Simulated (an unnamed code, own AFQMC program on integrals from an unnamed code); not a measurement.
# Si₂ (singlet): AFQMC on the coupled-cluster ladder at distance Si1–Si2 = 4.997 Å, 6-31G

How near does AFQMC come to the top of the ladder for Si₂ (singlet)?

Method: 6-31G, frozen cores; program: unnamed code, Gaussian basis, and an in-house AFQMC program on its integrals; all values are calculated.

Plan: Full CI; PBE (unrestricted); CCSD(T) on RHF; Full CI in the symmetry of the determinant; Full CI; CCSDT(Q) on RHF; r2SCAN (unrestricted); CCSDTQ on RHF; PBE0 (unrestricted); B3LYP (unrestricted); wB97M-V (unrestricted); B2PLYP (unrestricted); Phaseless AFQMC, CISD trial on RHF; Phaseless AFQMC, single-determinant trial on RHF; Phaseless AFQMC, first-order trial on RHF; UHF; CCSD(T) on UHF; Full CI; Full CI (triplet); CCSDTQ on UHF; Phaseless AFQMC, CISD trial on UHF; Phaseless AFQMC, single-determinant trial on UHF.

13 further runs of the same task are left out: 3 for a known fault of the program, 10 that didn't finish.

### 1 What is computed

The geometry derives from a PBE0/def2-TZVP stationary point (not a proven minimum). One bond is set to the value named and the two fragments are kept rigid.

2 atoms, charge 0, spin multiplicity 1.

Atoms are counted from 1 here; the program's logs count them from 0.

No contacts short enough for the rule that draws bonds.

Coordinates:

```
Si    0.0000    0.0000    0.0000
Si    0.0000    0.0000    4.9970
```

### 2 Full CI

in.yaml reads:

```yaml
crystal:
  periodic: [false, false, false]
  atoms:
    - {symbol: Si, position_ang: [0.000000, 0.000000, 0.000000]}
    - {symbol: Si, position_ang: [0.000000, 0.000000, 4.997000]}
basis:
  gaussian: {orbitals: 6-31G}
correlation: {method: fci, electrons: outside_noble_gas}
```

Launch:

```
$ dft run in.yaml --threads 1 --pin off --events-out ev --progress --plain --max-ram 24576MiB --backend cuda --devices 0, --max-vram 18GiB
```

Output (excerpt; [...] marks lines left out):

```text
Functional definition: HF
  name "HF"
  cite "Fock, Z. Phys. 61, 126 (1930) doi:10.1007/BF01340294"
  parent pbe
[...]
480 factors; integrals over basis functions are off by at most 5.4e-8 eV
[...]
mean field -15715.70320070 eV, -577.5414401396 hartree, gradient 4.8e-6 eV, S^2 0.000000; 23 other end points of the search recorded, 0 dependent functions left out; unrestricted orbitals would lower it
[...]
determinant -15715.57534729 eV, -577.5367416132 hartree, with singles and doubles -15717.84867342 eV, -577.6202848078 hartree
determinant -15715.47215707 eV, -577.5329494426 hartree, with singles and doubles -15717.82885214 eV, -577.6195563892 hartree
[...]
determinant -15712.72189826 eV, -577.4318792955 hartree, with singles and doubles -15720.29486498 eV, -577.7101806895 hartree
unrestricted determinant -15717.78267831 eV, -577.6178595323 hartree, S^2 1.9997
10 core orbitals not correlated: weight in the atoms' cores, before any rotation towards them, 1.000 or more for the frozen orbitals, at most 0.000 for the correlated occupied ones
reference -15715.57534729 eV, -577.5367416132 hartree; 4, 4 occupied and 12, 12 virtual orbitals, 480 factors
state -15720.16136917 eV, -577.7052748090 hartree
10 core orbitals not correlated: weight in the atoms' cores, before any rotation towards them, 1.000 or more for the frozen orbitals, at most 0.000 for the correlated occupied ones
state -15720.16261566 eV, -577.7053206166 hartree
Total energy: -15720.16261566 eV, -577.7053206166 hartree
```

Run time: 12 s. Hardware: 1 × NVIDIA H100 80GB HBM3 with 1 thread of AMD EPYC 7R13 (Zen 3), shared host; peak host memory 1.5 GiB.

From the report: 413,952 determinants, symmetry B3g.

### 3 PBE (unrestricted)

Edit in.yaml of step 2 so:

```diff
@@ -7,2 +7,4 @@
   gaussian: {orbitals: 6-31G}
-correlation: {method: fci, electrons: outside_noble_gas}
+magnetization: {spin_polarized: true, initial_magnetization: 0}
+hamiltonian: {xc: {name: PBE}}
+output: {orbitals: {seedname: orbitals}}
```

Launch:

```
$ dft run in.yaml --threads 1 --pin off --events-out ev --progress --plain --max-ram 8192MiB --backend cpu
```

Output (excerpt; [...] marks lines left out):

```text
Functional definition: PBE
  name "PBE"
  cite "Perdew, Burke & Ernzerhof, Phys. Rev. Lett. 77, 3865 (1996) doi:10.1103/PhysRevLett.77.3865"
  parent pbe
[...]
280 factors; integrals over basis functions are off by at most 2.3e-4 eV
[...]
mean field -15739.06937396 eV, -578.4001311685 hartree, gradient 4.3e-6 eV, S^2 1.972790; 32 other end points of the search recorded, 0 dependent functions left out
reference -15739.06941210 eV, -578.4001325701 hartree; 14, 14 occupied and 12, 12 virtual orbitals, 280 factors
Total energy: -15739.06941210 eV, -578.4001325701 hartree
```

It took 11 s on 1 thread of AMD EPYC 7R13 (Zen 3), shared host; peak memory 1.5 GiB.

From the report: ⟨S²⟩ of the determinant 1.973 (pure singlet: 0.00). The determinant is far from a pure spin state, so its energy mixes those of several spin states (harmless only where they are near-degenerate, as at dissociation).

### 4 CCSD(T) on RHF

in.yaml reads:

```yaml
crystal:
  periodic: [false, false, false]
  atoms:
    - {symbol: Si, position_ang: [0.000000, 0.000000, 0.000000]}
    - {symbol: Si, position_ang: [0.000000, 0.000000, 4.997000]}
basis:
  gaussian: {orbitals: 6-31G}
magnetization: {spin_polarized: false}
correlation: {method: ccsd_t, electrons: outside_noble_gas, hamiltonian_folder: ham}
```

Launch:

```
$ dft run in.yaml --threads 1 --pin off --events-out ev --progress --plain --max-ram 24576MiB --backend cuda --devices 0, --max-vram 18GiB
```

Output (excerpt; [...] marks lines left out):

```text
Functional definition: HF
  name "HF"
  cite "Fock, Z. Phys. 61, 126 (1930) doi:10.1007/BF01340294"
  parent pbe
[...]
280 factors; integrals over basis functions are off by at most 2.3e-4 eV
[...]
mean field -15715.70316414 eV, -577.5414387959 hartree, gradient 3.1e-8 eV, S^2 0.000000; 27 other end points of the search recorded, 0 dependent functions left out; unrestricted orbitals would lower it
[...]
second order -8.49361677 eV of doubles, -0.00000000 eV of singles
cycle   1  -4.38501865 eV  change    -1.1e0 eV  update   1.5e-1
[...]
cycle  33  -7.90258701 eV  change   -1.1e-6 eV  update   8.1e-7
perturbative correction -0.92825129 eV, -0.0341126056 hartree
WARN: the results are in doubt because among natural orbitals full CI differs from the method by +0.483 eV
Total energy: -15721.25772245 eV, -577.7455650488 hartree
In doubt: among natural orbitals full CI differs from the method by +0.483 eV
```

It took 13 s on 1 × NVIDIA H100 80GB HBM3 with 1 thread of AMD EPYC 7R13 (Zen 3), shared host; peak host memory 1.5 GiB.

From the report: correlation -8.8308 eV; T1 0.047; largest double amplitude 0.96. The program marks this result as in doubt; its last lines say why.

This run also writes the integrals to the folder ham.

### 5 Full CI in the symmetry of the determinant

in.yaml reads:

```yaml
crystal:
  periodic: [false, false, false]
  atoms:
    - {symbol: Si, position_ang: [0.000000, 0.000000, 0.000000]}
    - {symbol: Si, position_ang: [0.000000, 0.000000, 4.997000]}
basis:
  gaussian: {orbitals: 6-31G, occupation: {up: {"Ag": 5, "B1u": 4, "B2g": 1, "B2u": 1, "B3g": 2, "B3u": 1}, down: {"Ag": 5, "B1u": 4, "B2g": 1, "B2u": 1, "B3g": 2, "B3u": 1}}}
correlation: {method: fci, electrons: outside_noble_gas}
```

The command is unchanged.

Output (excerpt; [...] marks lines left out):

```text
Functional definition: HF
  name "HF"
  cite "Fock, Z. Phys. 61, 126 (1930) doi:10.1007/BF01340294"
  parent pbe
[...]
480 factors; integrals over basis functions are off by at most 5.4e-8 eV
[...]
mean field -15712.42682487 eV, -577.4210355486 hartree, gradient 2.5e-6 eV, S^2 0.000000; 0 other end points of the search recorded, 0 dependent functions left out; unrestricted orbitals would lower it
[...]
unrestricted determinant -15718.86122705 eV, -577.6574954673 hartree, S^2 1.9998
10 core orbitals not correlated: weight in the atoms' cores, before any rotation towards them, 1.000 or more for the frozen orbitals, at most 0.000 for the correlated occupied ones
reference -15712.42682487 eV, -577.4210355486 hartree; 4, 4 occupied and 12, 12 virtual orbitals, 480 factors
state -15720.15359480 eV, -577.7049891060 hartree
Total energy: -15720.15359480 eV, -577.7049891060 hartree
```

Run time: 3.8 s. Hardware: 1 × NVIDIA H100 80GB HBM3 with 1 thread of AMD EPYC 7R13 (Zen 3), shared host; peak host memory 1.5 GiB.

From the report: 414,864 determinants, symmetry Ag.

### 6 Full CI

in.yaml reads:

```yaml
hamiltonian:
  integrals:
    folder: ../ham
correlation: {method: fci}
```

Same command.

Output:

```text
Functional definition: HF
  name "HF"
  cite "Fock, Z. Phys. 61, 126 (1930) doi:10.1007/BF01340294"
  parent pbe
  exchange = exact_x
  correlation = 0
reference -15712.42688415 eV, -577.4210377271 hartree; 4, 4 occupied and 12, 12 virtual orbitals, 280 factors
state -15720.16272861 eV, -577.7053247674 hartree
Total energy: -15720.16272861 eV, -577.7053247674 hartree
```

It took 12 s on 1 × NVIDIA H100 80GB HBM3 with 1 thread of AMD EPYC 7R13 (Zen 3), shared host; peak host memory 1.5 GiB.

From the report: 413,952 determinants.

### 7 CCSDT(Q) on RHF

in.yaml reads:

```yaml
crystal:
  periodic: [false, false, false]
  atoms:
    - {symbol: Si, position_ang: [0.000000, 0.000000, 0.000000]}
    - {symbol: Si, position_ang: [0.000000, 0.000000, 4.997000]}
basis:
  gaussian: {orbitals: 6-31G}
magnetization: {spin_polarized: false}
correlation: {method: ccsdt_q, electrons: outside_noble_gas}
```

The command is unchanged.

Output (excerpt; [...] marks lines left out):

```text
Functional definition: HF
  name "HF"
  cite "Fock, Z. Phys. 61, 126 (1930) doi:10.1007/BF01340294"
  parent pbe
[...]
480 factors; integrals over basis functions are off by at most 5.4e-8 eV
[...]
mean field -15715.70320070 eV, -577.5414401396 hartree, gradient 4.8e-6 eV, S^2 0.000000; 25 other end points of the search recorded, 0 dependent functions left out; unrestricted orbitals would lower it
[...]
second order -8.49391964 eV of doubles, -0.00000000 eV of singles
cycle   1  -4.38506869 eV  change    -1.1e0 eV  update   1.5e-1
[...]
cycle  48  -8.16874181 eV  change   -5.2e-7 eV  update   1.9e-7
perturbative correction 1.40172014 eV, 0.0515122651 hartree
WARN: the results are in doubt because among natural orbitals full CI differs from the method by -0.790 eV
Total energy: -15719.19384654 eV, -577.6697190082 hartree
In doubt: among natural orbitals full CI differs from the method by -0.790 eV
```

Run time: 10 s. Hardware: 1 × NVIDIA H100 80GB HBM3 with 1 thread of AMD EPYC 7R13 (Zen 3), shared host; peak host memory 1.5 GiB.

From the report: correlation -6.7670 eV; T1 0.046; largest double amplitude 0.99. Mind the lines of doubt at the end of the log.

### 8 r2SCAN (unrestricted)

Edit in.yaml of step 7 so:

```diff
@@ -7,3 +7,3 @@
   gaussian: {orbitals: 6-31G}
-magnetization: {spin_polarized: false}
-correlation: {method: ccsdt_q, electrons: outside_noble_gas}
+magnetization: {spin_polarized: true, initial_magnetization: 0}
+hamiltonian: {xc: {name: r2SCAN}}
```

Launch:

```
$ dft run in.yaml --threads 1 --pin off --events-out ev --progress --plain --max-ram 8192MiB --backend cpu
```

Output (excerpt; [...] marks lines left out):

```text
Functional definition: r2SCAN
  name "r2SCAN"
  cite "Furness, Kaplan, Ning, Perdew & Sun, J. Phys. Chem. Lett. 11, 8208 (2020) doi:10.1021/acs.jpclett.0c02405"
  cite "Furness, Kaplan, Ning, Perdew & Sun, J. Phys. Chem. Lett. 11, 9248 (2020) doi:10.1021/acs.jpclett.0c03077"
  parent r2scan
[...]
280 factors; integrals over basis functions are off by at most 2.3e-4 eV
[...]
mean field -15745.54506709 eV, -578.6381085017 hartree, gradient 2.6e-6 eV, S^2 1.984140; 40 other end points of the search recorded, 0 dependent functions left out
reference -15745.54507994 eV, -578.6381089740 hartree; 14, 14 occupied and 12, 12 virtual orbitals, 280 factors
Total energy: -15745.54507994 eV, -578.6381089740 hartree
```

Run time: 45 s. Hardware: 1 thread of AMD EPYC 7R13 (Zen 3), shared host; peak memory 1.5 GiB.

From the report: ⟨S²⟩ of the determinant 1.984 (pure singlet: 0.00). The determinant is far from a pure spin state, so its energy mixes those of several spin states (harmless only where they are near-degenerate, as at dissociation).

### 9 CCSDTQ on RHF

Edit in.yaml of step 8 so:

```diff
@@ -7,3 +7,3 @@
   gaussian: {orbitals: 6-31G}
-magnetization: {spin_polarized: true, initial_magnetization: 0}
-hamiltonian: {xc: {name: r2SCAN}}
+magnetization: {spin_polarized: false}
+correlation: {method: ccsdtq, electrons: outside_noble_gas}
```

Launch:

```
$ dft run in.yaml --threads 1 --pin off --events-out ev --progress --plain --max-ram 24576MiB --backend cuda --devices 0, --max-vram 18GiB
```

Output (excerpt; [...] marks lines left out):

```text
Functional definition: HF
  name "HF"
  cite "Fock, Z. Phys. 61, 126 (1930) doi:10.1007/BF01340294"
  parent pbe
[...]
480 factors; integrals over basis functions are off by at most 5.4e-8 eV
[...]
mean field -15715.70320070 eV, -577.5414401396 hartree, gradient 4.8e-6 eV, S^2 0.000000; 25 other end points of the search recorded, 0 dependent functions left out; unrestricted orbitals would lower it
[...]
reference -15712.42682487 eV, -577.4210355486 hartree; 4, 4 occupied and 12, 12 virtual orbitals, 480 factors
second order -8.49391964 eV of doubles, -0.00000000 eV of singles
cycle   1  -4.38506790 eV  change    -1.1e0 eV  update   1.6e-1
[...]
cycle  87  -7.77037731 eV  change   -2.3e-8 eV  update   3.0e-7
WARN: these amplitudes may be one of several solutions (largest doubles amplitude 1.04, level shift 6.96 eV)
Total energy: -15720.19720218 eV, -577.7065916479 hartree
```

Wall time 17 s (1 × NVIDIA H100 80GB HBM3 with 1 thread of AMD EPYC 7R13 (Zen 3), shared host); peak host memory 1.5 GiB.

From the report: correlation -7.7704 eV; T1 0.041; largest double amplitude 1.04. The report flags that the cluster equations may have other roots.

### 10 PBE0 (unrestricted)

in.yaml reads:

```yaml
crystal:
  periodic: [false, false, false]
  atoms:
    - {symbol: Si, position_ang: [0.000000, 0.000000, 0.000000]}
    - {symbol: Si, position_ang: [0.000000, 0.000000, 4.997000]}
basis:
  gaussian: {orbitals: 6-31G}
magnetization: {spin_polarized: true, initial_magnetization: 0}
hamiltonian: {xc: {name: PBE0}}
output: {orbitals: {seedname: orbitals}}
```

Launch:

```
$ dft run in.yaml --threads 1 --pin off --events-out ev --progress --plain --max-ram 8192MiB --backend cpu
```

Output (excerpt; [...] marks lines left out):

```text
Functional definition: PBE0
  name "PBE0"
  cite "Adamo & Barone, J. Chem. Phys. 110, 6158 (1999) doi:10.1063/1.478522"
  cite "Perdew, Burke & Ernzerhof, Phys. Rev. Lett. 77, 3865 (1996) doi:10.1103/PhysRevLett.77.3865"
  parent pbe
[...]
280 factors; integrals over basis functions are off by at most 2.3e-4 eV
[...]
mean field -15740.58829564 eV, -578.4559505108 hartree, gradient 3.3e-6 eV, S^2 1.987048; 26 other end points of the search recorded, 0 dependent functions left out
reference -15740.58832452 eV, -578.4559515720 hartree; 14, 14 occupied and 12, 12 virtual orbitals, 280 factors
Total energy: -15740.58832452 eV, -578.4559515720 hartree
```

Run time: 18 s. Hardware: 1 thread of AMD EPYC 7R13 (Zen 3), shared host; peak memory 1.5 GiB.

From the report: ⟨S²⟩ of the determinant 1.987 (pure singlet: 0.00). The determinant is far from a pure spin state, so its energy mixes those of several spin states (harmless only where they are near-degenerate, as at dissociation).

### 11 B3LYP (unrestricted)

Edit in.yaml of step 10 so:

```diff
@@ -8,3 +8,2 @@
 magnetization: {spin_polarized: true, initial_magnetization: 0}
-hamiltonian: {xc: {name: PBE0}}
-output: {orbitals: {seedname: orbitals}}
+hamiltonian: {xc: {name: B3LYP}}
```

The command is unchanged.

Output (excerpt; [...] marks lines left out):

```text
Functional definition: B3LYP
  name "B3LYP"
  cite "Stephens, Devlin, Chabalowski & Frisch, J. Phys. Chem. 98, 11623 (1994) doi:10.1021/j100096a001"
  cite "Becke, Phys. Rev. A 38, 3098 (1988) doi:10.1103/PhysRevA.38.3098"
  cite "Lee, Yang & Parr, Phys. Rev. B 37, 785 (1988) doi:10.1103/PhysRevB.37.785"
  cite "Vosko, Wilk & Nusair, Can. J. Phys. 58, 1200 (1980) doi:10.1139/p80-159"
[...]
280 factors; integrals over basis functions are off by at most 2.3e-4 eV
[...]
mean field -15748.29842623 eV, -578.7392925840 hartree, gradient 5.6e-6 eV, S^2 1.979996; 34 other end points of the search recorded, 0 dependent functions left out
reference -15748.29865705 eV, -578.7393010664 hartree; 14, 14 occupied and 12, 12 virtual orbitals, 280 factors
Total energy: -15748.29865705 eV, -578.7393010664 hartree
```

It took 16 s on 1 thread of AMD EPYC 7R13 (Zen 3), shared host; peak memory 1.5 GiB.

From the report: ⟨S²⟩ of the determinant 1.980 (pure singlet: 0.00). The determinant is far from a pure spin state, so its energy mixes those of several spin states (harmless only where they are near-degenerate, as at dissociation).

### 12 wB97M-V (unrestricted)

Edit in.yaml of step 11 so:

```diff
@@ -8,2 +8,3 @@
 magnetization: {spin_polarized: true, initial_magnetization: 0}
-hamiltonian: {xc: {name: B3LYP}}
+hamiltonian: {xc: {name: wB97M-V}}
+output: {orbitals: {seedname: orbitals}}
```

Same command.

Output (excerpt; [...] marks lines left out):

```text
Functional definition: wB97M-V
  name "wB97M-V"
  cite "Mardirossian & Head-Gordon, J. Chem. Phys. 144, 214110 (2016) doi:10.1063/1.4952647"
  cite "Becke, J. Chem. Phys. 107, 8554 (1997) doi:10.1063/1.475007"
  cite "Vydrov & Van Voorhis, J. Chem. Phys. 133, 244103 (2010) doi:10.1063/1.3521275"
  # Of w^i u^j: cxij and so on, Table III.
[...]
  gx(w, u) = 1 - cx + cx01*u + cx10*w
[...]
280 factors; integrals over basis functions are off by at most 2.3e-4 eV
128 factors; integrals over basis functions are off by at most 3.3e-6 eV
[...]
mean field -15746.27613231 eV, -578.6649746530 hartree, gradient 4.5e-6 eV, S^2 1.988269; 11 other end points of the search recorded, 0 dependent functions left out
reference -15746.27616721 eV, -578.6649759357 hartree; 14, 14 occupied and 12, 12 virtual orbitals, 280 factors
Total energy: -15746.27616721 eV, -578.6649759357 hartree
```

Run time: 46 s. Hardware: 1 thread of AMD EPYC 7R13 (Zen 3), shared host; peak memory 1.5 GiB.

From the report: ⟨S²⟩ of the determinant 1.988 (pure singlet: 0.00). The determinant is far from a pure spin state, so its energy mixes those of several spin states (harmless only where they are near-degenerate, as at dissociation).

### 13 B2PLYP (unrestricted)

Edit in.yaml of step 12 so:

```diff
@@ -8,3 +8,3 @@
 magnetization: {spin_polarized: true, initial_magnetization: 0}
-hamiltonian: {xc: {name: wB97M-V}}
-output: {orbitals: {seedname: orbitals}}
+hamiltonian: {xc: {name: B2PLYP}}
+correlation: {electrons: outside_noble_gas}
```

Launched as before.

Output (excerpt; [...] marks lines left out):

```text
Functional definition: B2PLYP
  name "B2PLYP"
  cite "Grimme, J. Chem. Phys. 124, 034108 (2006) doi:10.1063/1.2148954"
  cite "Becke, Phys. Rev. A 38, 3098 (1988) doi:10.1103/PhysRevA.38.3098"
  cite "Lee, Yang & Parr, Phys. Rev. B 37, 785 (1988) doi:10.1103/PhysRevB.37.785"
[...]
280 factors; integrals over basis functions are off by at most 2.3e-4 eV
[...]
mean field -15739.75323250 eV, -578.4252625066 hartree, gradient 4.2e-8 eV, S^2 1.992260; 25 other end points of the search recorded, 0 dependent functions left out
10 core orbitals not correlated: weight in the atoms' cores, before any rotation towards them, 1.000 or more for the frozen orbitals, at most 0.000 for the correlated occupied ones
reference -15739.75337889 eV, -578.4252678861 hartree; 4, 4 occupied and 12, 12 virtual orbitals, 280 factors
second order -1.03598770 eV of doubles, -0.00000000 eV of singles
Total energy: -15740.03309557 eV, -578.4355472845 hartree
```

Wall time 26 s (1 thread of AMD EPYC 7R13 (Zen 3), shared host); peak memory 1.5 GiB.

From the report: ⟨S²⟩ of the determinant 1.992 (pure singlet: 0.00). The determinant is far from a pure spin state, so its energy mixes those of several spin states (harmless only where they are near-degenerate, as at dissociation).

[end of part 1 of 3]
